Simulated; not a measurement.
LaPd$_{3}$ (Cu3Au type, space group No. 221), PBE (plane waves, PAW), all energies at zero smearing, with the estimated change up to a 700 eV cutoff added, with one set of potentials and settings (totals compare only within such a set). Cell of 4 atoms (1 La, 3 Pd): -27171.839 eV.

```json
[
 {"element": "La", "reference phase": "P6_3/mmc, 4 atoms in the cell", "E (eV/atom)": "-6250.0953"},
 {"element": "Pd", "reference phase": "Fm-3m, 1 atoms in the cell", "E (eV/atom)": "-6972.8544"}
]
```

Formation energy per atom, worked out: (-27171.839 − 1×(-6250.0953) − 3×(-6972.8544))/4 = -0.795 eV/atom (-77 kJ per mol of atoms), at 0 K, without zero-point energy or fitted corrections.

Measured, for comparison: ΔH_f (eV/atom) -0.80 [room temperature; 298 K; as given in Amanda Wang, Ryan Kingsbury, Matthew McDermott et al., Scientific Reports (2021), doi:10.1038/s41598-021-94550-5] against -0.80. The calculation is for a static lattice.

Space group Pm-3m (Cu3Au type). The first step of the workflow began from a Materials Project structure, measured or hypothetical; the Crystallography Open Database files this formula in space group No. 221, but the cells were not matched. Whether it is the stable phase at ambient conditions was not checked. The cell was relaxed with PBE under the symmetry of its start; of distortions, only those at the zone centre were tested. No spin polarisation was allowed. The references are the lowest solids computed at this level, not always the standard phases. Spin–orbit coupling is left out wherever it is not named.

Potentials: the later of the program's two PAW sets.
